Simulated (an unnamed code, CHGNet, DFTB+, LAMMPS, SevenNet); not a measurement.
## Ladder of methods for the elastic constant C12 of hcp Zr

Reference value: 67.2 GPa (measured, 4 K, zero-point motion not removed; as tabulated in Clouet (2012), arXiv:1210.1082).

Q: What do COMB comb, GFN1-xTB as cut by DFTB+, CHGNet-r²SCAN, SevenNet-0, LDA, PBE, PBEsol, r²SCAN, HSE06 give, and how far is each from the reference?

A: 
```json
[
 {"level (code)": "COMB comb (LAMMPS)", "value (GPa)": "58.6", "cell (Å³/atom)": "22.76", "difference (%)": "-12.8"},
 {"level (code)": "GFN1-xTB as cut by DFTB+", "value (GPa)": "19.8", "cell (Å³/atom)": "41.08", "difference (%)": "-71"},
 {"level (code)": "CHGNet-r²SCAN", "value (GPa)": "82.6", "cell (Å³/atom)": "23.38", "difference (%)": "+23"},
 {"level (code)": "SevenNet-0", "value (GPa)": "83.9", "cell (Å³/atom)": "23.48", "difference (%)": "+25"},
 {"level (code)": "LDA (unnamed code)", "value (GPa)": "75.5", "cell (Å³/atom)": "21.78", "difference (%)": "+12.4"},
 {"level (code)": "PBE (unnamed code)", "value (GPa)": "65.0", "cell (Å³/atom)": "23.39", "difference (%)": "-3.3"},
 {"level (code)": "PBEsol (unnamed code)", "value (GPa)": "68.9", "cell (Å³/atom)": "22.46", "difference (%)": "+2.5"},
 {"level (code)": "r²SCAN (unnamed code)", "value (GPa)": "65.1", "cell (Å³/atom)": "23.50", "difference (%)": "-3.1"},
 {"level (code)": "HSE06 (unnamed code)", "value (GPa)": "68.2", "cell (Å³/atom)": "23.49", "difference (%)": "+1.5"}
]
```

Leaving aside COMB comb (such potentials are often fitted to it): Once the reference is moved by up to 5.0 % (a margin picked here for doubts on the reference and the settings, and for temperature and zero-point motion) and values within 1.7 % count as equal, the nearest can be HSE06 (+1.5 %), PBEsol (+2.5 %), r²SCAN (-3.1 %) or PBE (-3.3 %). Among them GFN1-xTB as cut by DFTB+ (-71 %) misses by most.

The reference isn't brought to a static lattice, while the calculations are for one, so the differences are not the levels' errors alone.  GFN1-xTB as cut by DFTB+: the relaxed volume lies over a fifth from the starting cell. GFN1-xTB as cut by DFTB+: the method was fitted mainly to molecules. GFN1-xTB as cut by DFTB+: codes differ in how they cut the long-range tail of xTB's charge interaction in a crystal, so the value belongs to this code. HSE06: hybrids on metals are sensitive to the k mesh. Each level is taken at its own relaxed cell. Cutoffs and k meshes differ between the levels. The unnamed code's density-functional and Hartree–Fock values are scalar-relativistic unless marked +SOC, with PAW data made under PBE.

Empirical potentials (COMB comb) are fitted to chosen data: where that held the value shown, agreement is built in, and what lay outside the fit can be far off. Machine-learned potentials (CHGNet-r²SCAN, SevenNet-0) are trained on DFT data: a solid inside that data is no test of them.

Differences are worked out from the printed values.

The unnamed code is a program for electronic structure.
